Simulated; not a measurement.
# N2H (doublet): one geometry, many settings at angle N2–N1–H3 = 104.3°

Aim: run N2H (doublet) at one geometry under a spread of methods and options, and see what each costs and gives.

Method: the settings change from run to run; program: unnamed code, Gaussian basis.

15 further runs of the same task are left out: 1 for a known fault of the program, 12 that didn't finish, 2 set aside as unsound or not needed.

## (1) The system

The geometry derives from a PBE0/def2-TZVP stationary point (not a proven minimum). One angle is set to the value named; bond lengths are kept.

3 atoms, charge 0, spin multiplicity 2.

Atoms are counted from 1 here; the program's logs count them from 0.

Bond lengths: N1–N2 1.165 Å, N1–H3 1.057 Å. Angles: N2–N1–H3 104.3°.

As a file:

```
atom   x (Å)    y (Å)    z (Å)
  N1  0.0000  -0.1945   0.5189
  N2  0.0000   0.1434  -0.5956
  H3  0.0000   0.7095   1.0657
```

## (2) MP2 on UHF/cc-pVDZ

in.yaml reads:

```yaml
crystal:
  periodic: [false, false, false]
  atoms:
    - {symbol: N, position_ang: [0.000000, -0.194499, 0.518939]}
    - {symbol: N, position_ang: [0.000000, 0.143441, -0.595630]}
    - {symbol: H, position_ang: [0.000000, 0.709522, 1.065732]}
basis:
  gaussian: {orbitals: cc-pVDZ, fitting: {mean_field: def2-universal-jkfit}}
magnetization: {spin_polarized: true, initial_magnetization: 1}
correlation: {method: mp2, electrons: outside_noble_gas}
accuracy: high
output: {forces: true}
```

Command:

```
$ dft run in.yaml --threads 1 --pin off --events-out ev --progress --plain --max-ram 2393MiB
```

Standard output:

```text
Functional definition: HF
  name "HF"
  cite "Fock, Z. Phys. 61, 126 (1930) doi:10.1007/BF01340294"
  parent pbe
  exchange = exact_x
  correlation = 0
172 factors; integrals over basis functions are off by at most 2.3e-1 eV
mean field evaluation 1: about -2976.9917 eV, gradient 1.1e1 eV
mean field evaluation 2: about -2977.6649 eV, gradient 4.2e0 eV
mean field evaluation 4: about -2977.8237 eV, gradient 1.2e0 eV
mean field evaluation 8: about -2977.8788 eV, gradient 3.5e-1 eV
mean field -2977.90040217 eV, -109.4358212863 hartree, gradient 1.7e-8 eV, S^2 0.848223; 0 other end points of the search recorded, 0 dependent functions left out
2 core orbitals not correlated: weight in the atoms' cores, before any rotation towards them, 1.000 or more for the frozen orbitals, at most 0.000 for the correlated occupied ones
reference -2977.90040217 eV, -109.4358212863 hartree; 6, 5 occupied and 25, 26 virtual orbitals, 172 factors
second order -7.76204400 eV of doubles, -0.00000000 eV of singles
the calculation of the forces begins
Total energy: -2985.66244616 eV, -109.7210711418 hartree
Atom 0 at     0.000000    -0.194499     0.518939 Å, force    -0.000000     1.388089    -1.588758 eV/Å
Atom 1 at     0.000000     0.143441    -0.595630 Å, force     0.000000    -1.106373     0.630975 eV/Å
Atom 2 at     0.000000     0.709522     1.065732 Å, force    -0.000000    -0.281717     0.957783 eV/Å
Dipole moment:    -0.000000     0.241026     0.267186 e Å
```

Wall time 0.18 s (1 thread of Arm Neoverse V1, shared host).

From the report: ⟨S²⟩ of the determinant 0.848 (pure doublet: 0.75).

## (3) HF/cc-pVDZ

in.yaml reads:

```yaml
crystal:
  periodic: [false, false, false]
  atoms:
    - {symbol: N, position_ang: [0.000000, -0.194499, 0.518939]}
    - {symbol: N, position_ang: [0.000000, 0.143441, -0.595630]}
    - {symbol: H, position_ang: [0.000000, 0.709522, 1.065732]}
basis:
  gaussian: {orbitals: cc-pVDZ, point_charges: [{charge: 0.50, position_ang: [4.509, -0.131, -0.540]}]}
magnetization: {spin_polarized: true, initial_magnetization: 1}
hamiltonian: {xc: hf}
accuracy: high
output: {forces: true, orbitals: {seedname: orbitals}}
```

Launched as before.

Standard output, cut to the lines that bear on the results:

```text
Functional definition: HF
  name "HF"
  cite "Fock, Z. Phys. 61, 126 (1930) doi:10.1007/BF01340294"
  parent pbe
[...]
685 factors; integrals over basis functions are off by at most 2.2e-9 eV
[...]
mean field -2977.91165794 eV, -109.4362349282 hartree, gradient 4.5e-8 eV, S^2 0.846312; 0 other end points of the search recorded, 0 dependent functions left out
[...]
reference -2977.91165794 eV, -109.4362349282 hartree; 8, 7 occupied and 25, 26 virtual orbitals, 685 factors
Total energy: -2977.91165794 eV, -109.4362349282 hartree
Atom 0 at     0.000000    -0.194499     0.518939 Å, force     0.069934     1.071790     1.363085 eV/Å
Atom 1 at     0.000000     0.143441    -0.595630 Å, force     0.026986    -0.230219    -1.839235 eV/Å
Atom 2 at     0.000000     0.709522     1.065732 Å, force    -0.090626    -0.825335     0.492332 eV/Å
Dipole moment:    -0.022054     0.264838     0.258346 e Å
```

Run time: 0.39 s. Hardware: 1 thread of Arm Neoverse V1, shared host.

From the report: ⟨S²⟩ of the determinant 0.846 (pure doublet: 0.75).

## (4) CCSD on ROHF/cc-pVDZ

in.yaml reads:

```yaml
crystal:
  periodic: [false, false, false]
  atoms:
    - {symbol: N, position_ang: [0.000000, -0.194499, 0.518939]}
    - {symbol: N, position_ang: [0.000000, 0.143441, -0.595630]}
    - {symbol: H, position_ang: [0.000000, 0.709522, 1.065732]}
basis:
  gaussian: {orbitals: cc-pVDZ}
magnetization: {spin_polarized: false, initial_magnetization: 1}
correlation: {method: ccsd, electrons: outside_noble_gas}
```

Same command.

Standard output, cut to the lines that bear on the results:

```text
Functional definition: HF
  name "HF"
  cite "Fock, Z. Phys. 61, 126 (1930) doi:10.1007/BF01340294"
  parent pbe
[...]
318 factors; integrals over basis functions are off by at most 1.6e-3 eV
[...]
mean field -2977.68122650 eV, -109.4277667291 hartree, gradient 2.7e-6 eV, S^2 0.750000; 1 other end points of the search recorded, 0 dependent functions left out
[...]
determinant -2977.68122650 eV, -109.4277667291 hartree, with singles and doubles -2986.35321324 eV, -109.7464563638 hartree
determinant -2975.42690478 eV, -109.3449219339 hartree, with singles and doubles -2984.06534398 eV, -109.6623787190 hartree
2 core orbitals not correlated: weight in the atoms' cores, before any rotation towards them, 1.000 or more for the frozen orbitals, at most 0.000 for the correlated occupied ones
reference -2977.68122650 eV, -109.4277667291 hartree; 6, 5 occupied and 25, 26 virtual orbitals, 318 factors
second order -8.10936391 eV of doubles, -0.10434156 eV of singles
cycle   1  -8.67178634 eV  change    2.0e-4 eV  update   1.1e-3
[...]
cycle   6  -8.67218575 eV  change   -5.2e-6 eV  update   6.9e-6
Total energy: -2986.35341225 eV, -109.7464636771 hartree
```

Run time: 0.78 s. Hardware: 1 thread of Arm Neoverse V1, shared host.

From the report: correlation -8.6722 eV; T1 0.028; largest double amplitude 0.12.

## (5) NEVPT2(5,4)/STO-3G

in.yaml: that of step 4 with these lines changed.

```diff
@@ -7,4 +7,6 @@
 basis:
-  gaussian: {orbitals: cc-pVDZ}
+  gaussian: {orbitals: STO-3G}
 magnetization: {spin_polarized: false, initial_magnetization: 1}
-correlation: {method: ccsd, electrons: outside_noble_gas}
+correlation: {method: sc_nevpt2, electrons: valence, active_space: {window: {electrons: 5, orbitals: 4}}}
+scf: {lower_state_search: off}
+output: {forces: true}
```

The command is unchanged.

Standard output, cut to the lines that bear on the results:

```text
Functional definition: HF
  name "HF"
  cite "Fock, Z. Phys. 61, 126 (1930) doi:10.1007/BF01340294"
  parent pbe
[...]
148 factors; integrals over basis functions are off by at most 1.2e-5 eV
[...]
mean field -2938.18296803 eV, -107.9762325030 hartree, gradient 2.8e-6 eV, S^2 0.750000; 0 other end points of the search recorded, 0 dependent functions left out
reference -2938.18296803 eV, -107.9762325030 hartree; 8, 7 occupied and 3, 4 virtual orbitals, 148 factors
state -2939.77250715 eV, -108.0346469884 hartree
state -2939.77250715 eV, -108.0346469884 hartree; corrected -2941.35761117 eV, -108.0928984867 hartree
[...]
Total energy: -2941.35761117 eV, -108.0928984867 hartree
Atom 0 at     0.000000    -0.194499     0.518939 Å, force     0.000000    -3.470636    10.929611 eV/Å
Atom 1 at     0.000000     0.143441    -0.595630 Å, force    -0.000000     2.643624   -13.048136 eV/Å
Atom 2 at     0.000000     0.709522     1.065732 Å, force     0.000000     0.827013     2.118525 eV/Å
Dipole moment:    -0.000000     0.237615     0.247635 e Å
Checks for a lower state left out: stability, starts, cluster_reference, orbital_swaps, neighbouring_geometries, increment
```

It took 0.12 s on 1 thread of Arm Neoverse V1, shared host.

From the report: 12 determinants; active occupations 1.98, 1.90, 1.02, 0.10.

## (6) MRCISD+Q(3,4)/6-31G*

in.yaml reads:

```yaml
crystal:
  periodic: [false, false, false]
  atoms:
    - {symbol: N, position_ang: [0.000000, -0.194499, 0.518939]}
    - {symbol: N, position_ang: [0.000000, 0.143441, -0.595630]}
    - {symbol: H, position_ang: [0.000000, 0.709522, 1.065732]}
basis:
  gaussian: {orbitals: "6-31G*"}
magnetization: {spin_polarized: false, initial_magnetization: 1}
correlation: {method: fic_mrcisd_q, electrons: outside_noble_gas, active_space: {window: {electrons: 3, orbitals: 4}}}
```

Launched as before.

Standard output, cut to the lines that bear on the results:

```text
Functional definition: HF
  name "HF"
  cite "Fock, Z. Phys. 61, 126 (1930) doi:10.1007/BF01340294"
  parent pbe
[...]
308 factors; integrals over basis functions are off by at most 7.1e-4 eV
[...]
mean field -2977.30095770 eV, -109.4137921084 hartree, gradient 1.7e-6 eV, S^2 0.750000; 0 other end points of the search recorded, 0 dependent functions left out
reference -2977.30095770 eV, -109.4137921084 hartree; 8, 7 occupied and 24, 25 virtual orbitals, 308 factors
state -2978.40903486 eV, -109.4545131930 hartree
contracted CI cycle   1: correlation 0.00000000 eV, 0.0000000000 hartree, residual 2.69e1 eV
contracted CI cycle   2: correlation -6.81957478 eV, -0.2506147507 hartree, residual 4.56e0 eV
contracted CI cycle   3: correlation -7.06262795 eV, -0.2595467899 hartree, residual 1.25e0 eV
contracted CI cycle   4: correlation -7.08513423 eV, -0.2603738803 hartree, residual 3.98e-1 eV
contracted CI cycle   5: correlation -7.08746099 eV, -0.2604593874 hartree, residual 1.23e-1 eV
contracted CI cycle   6: correlation -7.08768123 eV, -0.2604674808 hartree, residual 4.25e-2 eV
contracted CI cycle   7: correlation -7.08770702 eV, -0.2604684288 hartree, residual 1.42e-2 eV
contracted CI cycle   8: correlation -7.08770967 eV, -0.2604685263 hartree, residual 4.27e-3 eV
contracted CI cycle   9: correlation -7.08770992 eV, -0.2604685354 hartree, residual 1.46e-3 eV
contracted CI cycle  10: correlation -7.08770995 eV, -0.2604685365 hartree, residual 5.69e-4 eV
state -2978.40903486 eV, -109.4545131930 hartree; corrected -2986.10608456 eV, -109.7373745523 hartree
Total energy: -2986.10608456 eV, -109.7373745523 hartree
```

Wall time 0.72 s (1 thread of Arm Neoverse V1, shared host).

From the report: 12 determinants; active occupations 1.92, 1.00, 0.08, 0.00.

## (7) CCSD on UHF/cc-pVDZ

in.yaml reads:

```yaml
crystal:
  periodic: [false, false, false]
  atoms:
    - {symbol: N, position_ang: [0.000000, -0.194499, 0.518939]}
    - {symbol: N, position_ang: [0.000000, 0.143441, -0.595630]}
    - {symbol: H, position_ang: [0.000000, 0.709522, 1.065732]}
basis:
  gaussian: {orbitals: cc-pVDZ, fitting: {mean_field: def2-universal-jkfit}}
magnetization: {spin_polarized: true, initial_magnetization: 1}
hamiltonian: {pseudopotentials: {relativity: none}}
correlation: {method: ccsd, electrons: outside_noble_gas, diis_vectors: 12}
accuracy: high
scf: {lower_state_search: full}
```

The command is unchanged.

Standard output, cut to the lines that bear on the results:

```text
Functional definition: HF
  name "HF"
  cite "Fock, Z. Phys. 61, 126 (1930) doi:10.1007/BF01340294"
  parent pbe
[...]
172 factors; integrals over basis functions are off by at most 2.3e-1 eV
[...]
mean field -2977.90040217 eV, -109.4358212863 hartree, gradient 1.7e-8 eV, S^2 0.848223; 4 other end points of the search recorded, 0 dependent functions left out
determinant -2977.90040217 eV, -109.4358212863 hartree, with singles and doubles -2986.35694596 eV, -109.7465935387 hartree
determinant -2975.60707520 eV, -109.3515430747 hartree, with singles and doubles -2984.07174132 eV, -109.6626138172 hartree
2 core orbitals not correlated: weight in the atoms' cores, before any rotation towards them, 1.000 or more for the frozen orbitals, at most 0.000 for the correlated occupied ones
reference -2977.90040217 eV, -109.4358212863 hartree; 6, 5 occupied and 25, 26 virtual orbitals, 172 factors
second order -7.76204400 eV of doubles, -0.00000000 eV of singles
cycle   1  -8.45672334 eV  change   -1.8e-4 eV  update   1.2e-3
[...]
cycle  19  -8.45725021 eV  change   5.0e-10 eV  update  6.7e-10
Total energy: -2986.35765237 eV, -109.7466194988 hartree
```

Run time: 1 s. Hardware: 1 thread of Arm Neoverse V1, shared host.

From the report: ⟨S²⟩ of the determinant 0.848 (pure doublet: 0.75); correlation -8.4573 eV; T1 0.038; largest double amplitude 0.13.

## (8) CCSDT/STO-3G

in.yaml reads:

```yaml
crystal:
  periodic: [false, false, false]
  atoms:
    - {symbol: N, position_ang: [0.000000, -0.194499, 0.518939]}
    - {symbol: N, position_ang: [0.000000, 0.143441, -0.595630]}
    - {symbol: H, position_ang: [0.000000, 0.709522, 1.065732]}
basis:
  gaussian: {orbitals: STO-3G}
magnetization: {spin_polarized: true, initial_magnetization: 1}
hamiltonian: {xc: {name: PBE0}}
correlation: {method: ccsdt, electrons: all}
scf: {lower_state_search: off}
```

Same command.

Standard output, cut to the lines that bear on the results:

```text
Functional definition: PBE0
  name "PBE0"
  cite "Adamo & Barone, J. Chem. Phys. 110, 6158 (1999) doi:10.1063/1.478522"
  cite "Perdew, Burke & Ernzerhof, Phys. Rev. Lett. 77, 3865 (1996) doi:10.1103/PhysRevLett.77.3865"
  parent pbe
[...]
168 factors; integrals over basis functions are off by at most 2.1e-8 eV
[...]
mean field -2950.78104594 eV, -108.4392033270 hartree, gradient 4.6e-6 eV, S^2 0.754681; 0 other end points of the search recorded, 0 dependent functions left out
reference -2938.09190548 eV, -107.9728860162 hartree; 8, 7 occupied and 3, 4 virtual orbitals, 168 factors
second order -3.26630675 eV of doubles, -0.09653240 eV of singles
cycle   1  -3.44754826 eV  change   -8.5e-2 eV  update   6.5e-2
[...]
cycle  15  -3.75116410 eV  change    5.0e-7 eV  update   2.6e-7
Total energy: -2941.84306958 eV, -108.1107387541 hartree
Checks for a lower state left out: stability, starts, cluster_reference, orbital_swaps, neighbouring_geometries, increment
```

It took 0.84 s on 1 thread of Arm Neoverse V1, shared host.

From the report: ⟨S²⟩ of the determinant 0.755 (pure doublet: 0.75); correlation -3.7512 eV; T1 0.007; largest double amplitude 0.17. The orbitals are Kohn-Sham ones, so correlation energy and T1 don't compare with those on Hartree-Fock orbitals.

## (9) NEVPT2(3,4)/cc-pVDZ

in.yaml reads:

```yaml
crystal:
  periodic: [false, false, false]
  atoms:
    - {symbol: N, position_ang: [0.000000, -0.194499, 0.518939]}
    - {symbol: N, position_ang: [0.000000, 0.143441, -0.595630]}
    - {symbol: H, position_ang: [0.000000, 0.709522, 1.065732]}
basis:
  gaussian: {orbitals: cc-pVDZ}
magnetization: {spin_polarized: false, initial_magnetization: 1}
correlation: {method: sc_nevpt2, electrons: valence, active_space: {window: {electrons: 3, orbitals: 4}}}
output: {forces: true}
```

Launched as before.

Standard output, cut to the lines that bear on the results:

```text
Functional definition: HF
  name "HF"
  cite "Fock, Z. Phys. 61, 126 (1930) doi:10.1007/BF01340294"
  parent pbe
[...]
318 factors; integrals over basis functions are off by at most 1.6e-3 eV
[...]
mean field -2977.68122650 eV, -109.4277667291 hartree, gradient 2.7e-6 eV, S^2 0.750000; 0 other end points of the search recorded, 0 dependent functions left out
reference -2977.68122650 eV, -109.4277667291 hartree; 8, 7 occupied and 25, 26 virtual orbitals, 318 factors
state -2978.78869344 eV, -109.4684653886 hartree
state -2978.78869344 eV, -109.4684653886 hartree; corrected -2985.81208723 eV, -109.7265703494 hartree
[...]
Total energy: -2985.81208723 eV, -109.7265703494 hartree
Atom 0 at     0.000000    -0.194499     0.518939 Å, force    -0.000000     0.149839     3.102253 eV/Å
Atom 1 at     0.000000     0.143441    -0.595630 Å, force     0.000000     0.330555    -3.839378 eV/Å
Atom 2 at     0.000000     0.709522     1.065732 Å, force    -0.000000    -0.480395     0.737125 eV/Å
Dipole moment:     0.000000     0.241927     0.295993 e Å
```

Run time: 0.48 s. Hardware: 1 thread of Arm Neoverse V1, shared host.

From the report: 12 determinants; active occupations 1.92, 1.00, 0.08, 0.00.

## (10) CCSD on ROHF/cc-pVDZ

in.yaml: that of step 9 with these lines changed.

```diff
@@ -9,3 +9,3 @@
 magnetization: {spin_polarized: false, initial_magnetization: 1}
-correlation: {method: sc_nevpt2, electrons: valence, active_space: {window: {electrons: 3, orbitals: 4}}}
+correlation: {method: ccsd, electrons: outside_noble_gas}
 output: {forces: true}
```

Same command.

Standard output, cut to the lines that bear on the results:

```text
Functional definition: HF
  name "HF"
  cite "Fock, Z. Phys. 61, 126 (1930) doi:10.1007/BF01340294"
  parent pbe
[...]
318 factors; integrals over basis functions are off by at most 1.6e-3 eV
[...]
mean field -2977.68122650 eV, -109.4277667291 hartree, gradient 2.7e-6 eV, S^2 0.750000; 1 other end points of the search recorded, 0 dependent functions left out
[...]
determinant -2977.68122650 eV, -109.4277667291 hartree, with singles and doubles -2986.35321324 eV, -109.7464563638 hartree
determinant -2975.42690478 eV, -109.3449219339 hartree, with singles and doubles -2984.06534398 eV, -109.6623787190 hartree
2 core orbitals not correlated: weight in the atoms' cores, before any rotation towards them, 1.000 or more for the frozen orbitals, at most 0.000 for the correlated occupied ones
reference -2977.68122650 eV, -109.4277667291 hartree; 6, 5 occupied and 25, 26 virtual orbitals, 318 factors
second order -8.10936391 eV of doubles, -0.10434156 eV of singles
cycle   1  -8.67178632 eV  change    2.0e-4 eV  update   1.1e-3
[...]
cycle   8  -8.67218073 eV  change    1.2e-6 eV  update   8.6e-7
[...]
Total energy: -2986.35340723 eV, -109.7464634926 hartree
Atom 0 at     0.000000    -0.194499     0.518939 Å, force     0.000000    -0.101003     2.667056 eV/Å
Atom 1 at     0.000000     0.143441    -0.595630 Å, force     0.000000     0.197751    -3.776432 eV/Å
Atom 2 at     0.000000     0.709522     1.065732 Å, force     0.000000    -0.096747     1.109376 eV/Å
Dipole moment:     0.000000     0.224552     0.269530 e Å
```

Wall time 1.5 s (1 thread of Arm Neoverse V1, shared host).

From the report: correlation -8.6722 eV; T1 0.028; largest double amplitude 0.12.

## (11) All runs side by side


```
                             level         correlated  functions  energy (eV)  from UCCSDT(Q) (meV)    time
                MP2 on UHF/cc-pVDZ  outside noble gas         33   -2985.6624                1036.8  0.18 s
HF/cc-pVDZ (beside a point charge)                            33   -2977.9117                        0.39 s
              CCSD on ROHF/cc-pVDZ  outside noble gas         33   -2986.3534                 345.8  0.78 s
                NEVPT2(5,4)/STO-3G            valence         11   -2941.3576                        0.12 s
              MRCISD+Q(3,4)/6-31G*  outside noble gas         32   -2986.1061                        0.72 s
               CCSD on UHF/cc-pVDZ  outside noble gas         33   -2986.3577                           1 s
   CCSDT/STO-3G (on PBE0 orbitals)                all         11   -2941.8431                        0.84 s
               NEVPT2(3,4)/cc-pVDZ            valence         33   -2985.8121                        0.48 s
              CCSD on ROHF/cc-pVDZ  outside noble gas         33   -2986.3534                 345.9   1.5 s
```

## (12) Summary of results

| quantity | value |
| --- | --- |
| runs | 9 |
| quickest | NEVPT2(5,4)/STO-3G, 0.12 s |
| slowest | CCSD on ROHF/cc-pVDZ, 1.5 s |

Total energies in different bases, with other cores or another treatment of relativity can't be set against each other. CCSD on ROHF/cc-pVDZ took 13 times as long as NEVPT2(5,4)/STO-3G; the jobs differ in more than the method. Among the correlated runs with a miss given, it spans +346 to +1037 meV.
